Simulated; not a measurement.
# MgF+ (singlet): correlated methods under varied settings at distance F1–Mg2 = 3.118 Å, part 2 of 2

Gaussian basis; the settings change from run to run. Earlier steps stand in the parts before.

## (8) HF/cc-pVDZ

in.yaml reads:

```yaml
crystal:
  periodic: [false, false, false]
  atoms:
    - {symbol: F, position_ang: [0.000000, 0.000000, 0.000000]}
    - {symbol: Mg, position_ang: [0.000000, 0.000000, 3.118000]}
basis:
  gaussian: {orbitals: cc-pVDZ, fitting: {mean_field: def2-universal-jkfit}}
total_charge: 1
magnetization: {spin_polarized: true, initial_magnetization: 0}
hamiltonian: {xc: hf}
output: {orbitals: {seedname: orbitals}}
```

The run is started by

```bash
$ dft run in.yaml --threads 1 --pin off --events-out ev --progress --plain --max-ram 2393MiB
```

What it wrote:

```text
Functional definition: HF
  name "HF"
  cite "Fock, Z. Phys. 61, 126 (1930) doi:10.1007/BF01340294"
  parent pbe
  exchange = exact_x
  correlation = 0
189 factors; integrals over basis functions are off by at most 2.8e-1 eV
mean field evaluation 1: about -8113.6202 eV, gradient 5.9e1 eV
mean field evaluation 2: about -7831.1503 eV, gradient 1.1e2 eV
mean field evaluation 4: about -8124.6510 eV, gradient 4.4e0 eV
mean field evaluation 8: about -8125.5770 eV, gradient 3.3e-1 eV
mean field evaluation 16: about -8128.3395 eV, gradient 4.3e0 eV
mean field evaluation 32: about -8129.0830 eV, gradient 1.6e0 eV
mean field evaluation 64: about -8129.0420 eV, gradient 2.8e0 eV
mean field evaluation 96: about -8118.8650 eV, gradient 3.2e0 eV
mean field evaluation 128: about -8125.5823 eV, gradient 3.5e-3 eV
mean field -8129.22353691 eV, -298.7434547960 hartree, gradient 2.6e-6 eV, S^2 1.002378; 7 other end points of the search recorded, 0 dependent functions left out
reference -8129.22353691 eV, -298.7434547960 hartree; 10, 10 occupied and 22, 22 virtual orbitals, 189 factors
Total energy: -8129.22353691 eV, -298.7434547960 hartree
```

Run time: 0.54 s. Hardware: 1 thread of AMD EPYC 7B13, shared host.

From the report: ⟨S²⟩ of the determinant 1.002 (pure singlet: 0.00). The determinant of HF (⟨S²⟩ 1.00) is far from a pure spin state, so its energy mixes those of several spin states; that is harmless only where they are near-degenerate.

## (9) NEVPT2(8,7)/6-31++G**

in.yaml reads:

```yaml
crystal:
  periodic: [false, false, false]
  atoms:
    - {symbol: F, position_ang: [0.000000, 0.000000, 0.000000]}
    - {symbol: Mg, position_ang: [0.000000, 0.000000, 3.118000]}
basis:
  gaussian: {orbitals: "6-31++G**"}
total_charge: 1
hamiltonian: {pseudopotentials: {relativity: none}}
correlation: {method: sc_nevpt2, electrons: outside_noble_gas, active_space: {window: {electrons: 8, orbitals: 7}}}
scf: {lower_state_search: off}
output: {forces: true}
```

Launched as before.

What it wrote:

```text
Functional definition: HF
  name "HF"
  cite "Fock, Z. Phys. 61, 126 (1930) doi:10.1007/BF01340294"
  parent pbe
  exchange = exact_x
  correlation = 0
these checks for a lower state are left out or cut short: stability, starts, cluster_reference, orbital_swaps, neighbouring_geometries, increment
326 factors; integrals over basis functions are off by at most 5.0e-4 eV
mean field evaluation 1: about -8112.9382 eV, gradient 8.5e1 eV
mean field evaluation 2: about -8112.9380 eV, gradient 8.5e1 eV
mean field evaluation 4: about -8115.4523 eV, gradient 7.4e1 eV
mean field evaluation 8: about -8125.4966 eV, gradient 2.4e0 eV
mean field evaluation 16: about -8125.5105 eV, gradient 7.4e-6 eV
mean field -8125.51049151 eV, -298.6070028941 hartree, gradient 7.4e-6 eV, S^2 0.000000; 0 other end points of the search recorded, 0 dependent functions left out
reference -8125.51049151 eV, -298.6070028941 hartree; 10, 10 occupied and 32, 32 virtual orbitals, 326 factors
state -8129.83718093 eV, -298.7660057974 hartree
state -8129.83718093 eV, -298.7660057974 hartree; corrected -8132.21721660 eV, -298.8534704953 hartree
the calculation of the forces begins
Total energy: -8132.21721660 eV, -298.8534704953 hartree
Atom 0 at     0.000000     0.000000     0.000000 Å, force    -0.000000    -0.000000     0.718290 eV/Å
Atom 1 at     0.000000     0.000000     3.118000 Å, force     0.000000     0.000000    -0.718290 eV/Å
Dipole moment:    -0.005334    -0.008152     1.697815 e Å
Checks for a lower state left out: stability, starts, cluster_reference, orbital_swaps, neighbouring_geometries, increment
```

It took 2.9 s on 1 thread of AMD EPYC 7B13, shared host.

From the report: 1,225 determinants; active occupations 2.00, 1.99, 1.99, 1.41, 0.59, 0.01, 0.01.

## (10) CCSD on UHF/cc-pVTZ

in.yaml reads:

```yaml
crystal:
  periodic: [false, false, false]
  atoms:
    - {symbol: F, position_ang: [0.000000, 0.000000, 0.000000]}
    - {symbol: Mg, position_ang: [0.000000, 0.000000, 3.118000]}
basis:
  gaussian: {orbitals: cc-pVTZ}
total_charge: 1
magnetization: {spin_polarized: true, initial_magnetization: 0}
correlation: {method: ccsd, electrons: outside_noble_gas}
output: {forces: true}
```

Same command.

What it wrote:

```text
Functional definition: HF
  name "HF"
  cite "Fock, Z. Phys. 61, 126 (1930) doi:10.1007/BF01340294"
  parent pbe
  exchange = exact_x
  correlation = 0
377 factors; integrals over basis functions are off by at most 1.9e-3 eV
mean field evaluation 1: about -8114.1156 eV, gradient 6.5e1 eV
mean field evaluation 2: about -8114.1168 eV, gradient 6.5e1 eV
mean field evaluation 4: about -8115.4419 eV, gradient 5.8e1 eV
mean field evaluation 8: about -8126.6890 eV, gradient 2.8e0 eV
mean field evaluation 16: about -8126.7474 eV, gradient 2.2e-2 eV
mean field evaluation 32: about -8130.0757 eV, gradient 8.9e-4 eV
mean field evaluation 64: about -8126.7472 eV, gradient 1.6e-1 eV
mean field evaluation 96: about -8130.1423 eV, gradient 2.1e-1 eV
mean field evaluation 128: about -8130.0756 eV, gradient 1.2e-1 eV
mean field evaluation 160: about -8130.1697 eV, gradient 1.4e-6 eV
mean field evaluation 192: about -8125.7865 eV, gradient 7.8e-1 eV
mean field evaluation 224: about -8130.1686 eV, gradient 4.3e-1 eV
mean field evaluation 256: about -8123.7718 eV, gradient 8.9e0 eV
mean field evaluation 288: about -8130.1688 eV, gradient 3.3e-1 eV
mean field evaluation 320: about -8130.0753 eV, gradient 3.3e-1 eV
mean field evaluation 352: about -8127.0714 eV, gradient 5.9e0 eV
mean field evaluation 384: about -8125.9709 eV, gradient 1.7e-2 eV
mean field evaluation 416: about -8130.1697 eV, gradient 3.2e-2 eV
mean field evaluation 448: about -8125.9011 eV, gradient 1.6e0 eV
mean field evaluation 480: about -8126.0441 eV, gradient 6.5e-4 eV
mean field evaluation 512: about -8125.7500 eV, gradient 1.1e-3 eV
mean field evaluation 544: about -8126.4865 eV, gradient 6.1e0 eV
mean field evaluation 576: about -8121.6040 eV, gradient 5.3e-1 eV
mean field evaluation 608: about -8121.6112 eV, gradient 1.2e-1 eV
mean field evaluation 640: about -8119.8820 eV, gradient 4.1e0 eV
mean field evaluation 672: about -8121.3212 eV, gradient 5.9e-2 eV
mean field evaluation 704: about -8120.3133 eV, gradient 2.0e0 eV
mean field evaluation 736: about -8119.0375 eV, gradient 2.1e-1 eV
mean field evaluation 768: about -8116.7824 eV, gradient 4.7e0 eV
mean field evaluation 800: about -8130.1697 eV, gradient 5.3e-3 eV
mean field evaluation 832: about -8126.0354 eV, gradient 7.2e-2 eV
mean field evaluation 864: about -8125.6577 eV, gradient 3.6e-4 eV
mean field evaluation 896: about -8125.6577 eV, gradient 5.1e-1 eV
mean field evaluation 928: about -8130.0757 eV, gradient 1.4e-2 eV
mean field -8130.16966763 eV, -298.7782244583 hartree, gradient 1.9e-6 eV, S^2 1.003791; 14 other end points of the search recorded, 0 dependent functions left out
determinant -8130.16966763 eV, -298.7782244583 hartree, with singles and doubles -8135.92454690 eV, -298.9897123709 hartree
determinant -8130.07565888 eV, -298.7747697008 hartree, with singles and doubles -8135.86381089 eV, -298.9874803635 hartree
determinant -8126.74741969 eV, -298.6524591664 hartree, with singles and doubles -8135.22110297 eV, -298.9638612834 hartree
determinant -8125.74997974 eV, -298.6158039244 hartree, with singles and doubles -8131.51597053 eV, -298.8277001775 hartree
determinant -8130.16966763 eV, -298.7782244583 hartree, with singles and doubles -8135.95532667 eV, -298.9908435064 hartree
determinant -8130.07565888 eV, -298.7747697008 hartree, with singles and doubles -8135.92773268 eV, -298.9898294462 hartree
6 core orbitals not correlated: weight in the atoms' cores, before any rotation towards them, 1.000 or more for the frozen orbitals, at most 0.000 for the correlated occupied ones
reference -8130.16966763 eV, -298.7782244583 hartree; 4, 4 occupied and 54, 54 virtual orbitals, 377 factors
second order -5.47462900 eV of doubles, -0.00000000 eV of singles
cycle   1  -5.78565940 eV  change   -3.6e-7 eV  update   3.2e-6
cycle   2  -5.78565936 eV  change    4.1e-8 eV  update   2.4e-6
cycle   3  -5.78565954 eV  change   -1.9e-7 eV  update   1.7e-6
cycle   4  -5.78565969 eV  change   -1.5e-7 eV  update   8.8e-7
cycle   5  -5.78565975 eV  change   -5.9e-8 eV  update   6.6e-7
cycle   6  -5.78565955 eV  change    1.9e-7 eV  update   4.5e-7
cycle   7  -5.78565958 eV  change   -2.9e-8 eV  update   3.3e-7
cycle   8  -5.78565971 eV  change   -1.3e-7 eV  update   2.8e-7
cycle   9  -5.78565971 eV  change  -5.9e-10 eV  update   2.0e-7
cycle  10  -5.78565966 eV  change    5.3e-8 eV  update   1.2e-7
cycle  11  -5.78565965 eV  change    6.8e-9 eV  update   6.6e-8
cycle  12  -5.78565966 eV  change   -9.6e-9 eV  update   3.3e-8
the calculation of the forces begins
Total energy: -8135.95532728 eV, -298.9908435291 hartree
Atom 0 at     0.000000     0.000000     0.000000 Å, force     0.000000    -0.000000     0.048736 eV/Å
Atom 1 at     0.000000     0.000000     3.118000 Å, force    -0.000000     0.000000    -0.048736 eV/Å
Dipole moment:    -0.000000     0.000000     1.203299 e Å
```

Run time: 14 s. Hardware: 1 thread of AMD EPYC 7B13, shared host.

From the report: ⟨S²⟩ of the determinant 1.004 (pure singlet: 0.00); correlation -5.7857 eV; T1 0.006; largest double amplitude 0.03. The determinant of CCSD (⟨S²⟩ 1.00) is far from a pure spin state, so its energy mixes those of several spin states; that is harmless only where they are near-degenerate.

## (11) All runs side by side

 † marks a result that the program doubts.

| level | correlated | functions | energy (eV) | time |
| --- | --- | --- | --- | --- |
| NEVPT4(SD)(4,7)/def2-SVP (mean of several states) | outside noble gas | 32 | -8127.3432 | 3 s |
| CASSCF(6,4)/cc-pVDZ |  | 32 | -8129.1222 | 0.88 s |
| CCSDT(Q)/B on RHF/def2-SVP † | outside noble gas | 32 | -8128.9788 | 6 s |
| CCSD(T) on UHF/cc-pVDZ (relativity set) | valence | 32 | -8143.3206 | 1.4 s |
| CISD/cc-pVDZ | all | 32 | -8132.2559 | 2.1 s |
| CCSD/def2-mTZVP (beside a point charge, on r2SCAN orbitals) † | valence | 33 | -8132.4503 | 2.8 s |
| HF/cc-pVDZ |  | 32 | -8129.2235 | 0.54 s |
| NEVPT2(8,7)/6-31++G** | outside noble gas | 42 | -8132.2172 | 2.9 s |
| CCSD on UHF/cc-pVTZ | outside noble gas | 64 | -8135.9553 | 14 s |

## (12) Outcome

What follows sums up all 2 parts.

| quantity | value |
| --- | --- |
| runs | 9 |
| quickest | HF/cc-pVDZ, 0.54 s |
| slowest | CCSD on UHF/cc-pVTZ, 14 s |

Total energies in different bases, with other cores or another treatment of relativity can't be set against each other. CCSD on UHF/cc-pVTZ took 25 times as long as HF/cc-pVDZ; the jobs differ in more than the method.
